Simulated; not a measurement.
**SiNH2 (quartet): inputs that go wrong**

2 inputs are run for SiNH2 (quartet) as typed; the log has to tell whether the result can be used and what must change.

Program: an electronic-structure code, Gaussian basis. Level of theory: the settings change from run to run. These are calculated values, not measurements.

20 further runs of the same task are left out: 2 for a known fault of the program, 6 that didn't finish, 12 set aside as unsound or not needed. Runs told in other sessions of the task aren't counted.

**1. The system**

The geometry is a PBE0/def2-TZVP stationary point (not a proven minimum).

4 atoms, charge 0, spin multiplicity 4.

Atoms are counted from 1 here; the program's logs count them from 0.

Bond lengths: Si1–N2 1.726 Å, N2–H3 1.004 Å, N2–H4 1.004 Å. Angles: Si1–N2–H3 121.8°, Si1–N2–H4 121.8°, H3–N2–H4 116.4°.

**2. Try 1**

in.yaml reads:

```yaml
crystal:
  periodic: [false, false, false]
  atoms:
    - {symbol: Si, position_ang: [0.300000, 0.000000, -1.074836]}
    - {symbol: N, position_ang: [0.000000, 0.000000, -1.074836]}
    - {symbol: H, position_ang: [0.000000, -0.852806, -1.603987]}
    - {symbol: H, position_ang: [0.000000, 0.852806, -1.603987]}
basis:
  gaussian: {orbitals: STO-3G}
magnetization: {spin_polarized: true, initial_magnetization: 3}
hamiltonian: {xc: hf, pseudopotentials: {relativity: scalar}}
output: {orbitals: {seedname: orbitals}}
```

Run with:

```bash
dft run in.yaml --threads 1 --pin off --events-out ev --progress --plain --max-ram 2393MiB
```

The program printed:

```text
Functional definition: HF
  name "HF"
  cite "Fock, Z. Phys. 61, 126 (1930) doi:10.1007/BF01340294"
  parent pbe
  exchange = exact_x
  correlation = 0
199 factors; integrals over basis functions are off by at most 3.0e-5 eV
mean field evaluation 1: about -8050.0942 eV, gradient 2.6e1 eV
mean field evaluation 2: about -8050.7515 eV, gradient 2.6e1 eV
mean field evaluation 4: about -8052.3381 eV, gradient 1.1e0 eV
mean field evaluation 8: about -8052.3554 eV, gradient 2.0e-5 eV
a density is far from that of the atoms, so the factors are made again for it
215 factors; integrals over basis functions are off by at most 6.9e-6 eV
mean field evaluation 16: about -8052.3564 eV, gradient 6.5e-4 eV
mean field -8052.35639726 eV, -295.9186395162 hartree, gradient 2.4e-5 eV, S^2 3.752043; 0 other end points of the search recorded, 0 dependent functions left out
reference -8052.35639726 eV, -295.9186395162 hartree; 13, 10 occupied and 3, 6 virtual orbitals, 215 factors
Total energy: -8052.35639726 eV, -295.9186395162 hartree
Relativity: scalar
```

Wall time 0.09 s (1 thread of Arm Neoverse V2, shared host).

**Diagnosis.** The run converged, which proves nothing about the input. One atom lies on top of another. The shortest distance is 0.30 Å, against 1.00 Å in the geometry of step 1. Its energy belongs to another geometry. Cure: restore its position.

**3. Try 2**

in.yaml reads:

```yaml
crystal:
  periodic: [false, false, false]
  atoms:
    - {symbol: Si, position_ang: [0.000000, 0.000000, 0.651167]}
    - {symbol: N, position_ang: [0.000000, 0.000000, -1.074836]}
    - {symbol: H, position_ang: [0.000000, -0.852806, -1.603987]}
    - {symbol: H, position_ang: [0.000000, 0.852806, -1.603987]}
basis:
  gaussian: {orbitals: 6-31G}
magnetization: {spin_polarized: false, initial_magnetization: 3}
correlation: {method: caspt2, electrons: valence}
scf: {lower_state_search: light}
```

The command is unchanged.

The program printed:

```text
Error: YAML parse error: error: line 11 column 23: unknown variant `caspt2`, expected one of mp2, rpa, ccsd, ccsd_t, bccd, bccd_t, ccsdt, ccsdt_q, ccsdt_q_b, ccsdtq, fci, sc_nevpt2, fic_nevpt4_sd, fic_mrcisd_q, fic_mrcisd_q_relaxed
  --> <input>:11:23
   |
 9 |   gaussian: {orbitals: 6-31G}
10 | magnetization: {spin_polarized: false, initial_magnetization: 3}
11 | correlation: {method: caspt2, electrons: valence}
   |                       ^ unknown variant `caspt2`, expected one of mp2, rpa, ccsd, ccsd_t, bccd, bccd_t, ccsdt, ccsdt_q, ccsdt_q_b, ccsdtq, fci, sc_nevpt2, fic_nevpt4_sd, fic_mrcisd_q, fic_mrcisd_q_relaxed
12 | scf: {lower_state_search: light}
   |
```

Run time: 0.03 s. Hardware: 1 thread of Arm Neoverse V2, shared host.

Diagnosis: The run was refused. The method's name isn't one that the program knows. To mend it, name one from the list in the message.

**4. How the runs ended**

```csv
try,level,ended,cause,time
1,HF (UHF)/STO-3G,converged,one atom lies on top of another,0.09 s
2,'caspt2'/6-31G,refused,the method's name isn't one that the program knows,0.03 s
```

1 converged, 1 refused. The input that converges on a wrong geometry or spin is the dangerous one: no error points at it, so geometry and ⟨S²⟩ have to be checked.
